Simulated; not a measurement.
## Property card for Rb

Rb:
```
CELL_PARAMETERS angstrom
     -2.77913     2.77913     2.77913
      2.77913    -2.77913     2.77913
      2.77913     2.77913    -2.77913
ATOMIC_POSITIONS crystal
  Rb 0.00000 0.00000 0.00000
```

Space group Im-3m (No. 229), bcc (W type); conventional cell a = b = c = 5.5583 Å, α = β = γ = 90.00°.

Method: DFT-PBE+D3(BJ) with PAW potentials. The cell and atoms are relaxed at this level. Other levels are named where they apply.

Cell and energy:

```
Quantity             Result
---------------  ----------
Volume per atom    85.86 Å³
Density          1.65 g/cm³
```

Electronic structure:

```
Item                                                                         Value
------------------------------------  --------------------------------------------
Electronic character                                             metallic (no gap)
Density of states at the Fermi level  0.90 states/eV per atom (mean over ±0.08 eV)
```

Mechanics:

```
Item                                                                          Result
--------------------------------------------  --------------------------------------
Bulk modulus (Birch–Murnaghan fit)                                           3.2 GPa
Pressure derivative B′                                                           3.7
Elastic constants (relaxed ions, GPa)                C11 = 3.5, C12 = 2.9, C44 = 2.3
Mechanical stability                          stable (all eigenvalues of C positive)
Hill bulk and shear moduli                                           3.1 and 1.0 GPa
Young's modulus                                                              2.8 GPa
Poisson's ratio                                                                 0.35
Debye temperature from the elastic constants                                  60.2 K
```

Measured values beside these (the calculation is for a static lattice, so differences also hold thermal and zero-point effects unless the basis says static lattice):

```tsv
quantity	measured	PBE+D3(BJ)	basis and source
a (Å)	5.576	5.558	static lattice; 0 K; as given in Gábor I. Csonka, John P. Perdew, Adrienn Ruzsinszky et al., Physical Review B (2009), arXiv:0903.4037
B₀ (GPa)	2.9	3.2	static lattice; 0 K; corrected for temperature and zero-point phonon effects; sources disagree; as given in H. Levämäki, M. P. J. Punkkinen, K. Kokko et al., Physical Review B (2014), arXiv:1402.3671
C11 (GPa)	3.4	3.5	temperature not stated; as given in arXiv:1601.06701
C12 (GPa)	2.9	2.9	temperature not stated; as given in arXiv:1601.06701
C44 (GPa)	2.2	2.3	temperature not stated; as given in arXiv:1601.06701
```

The cell was relaxed with PBE+D3(BJ) under the symmetry of its start. The pairwise dispersion correction was not fitted to metals. As this level gives no gap, shear constants depend on the k-mesh and smearing (Fermi–Dirac, 0.1 eV here). Scalar-relativistic: spin–orbit coupling is off unless named, which matters more the heavier the elements.

Potentials: the earlier of the program's two PAW sets.
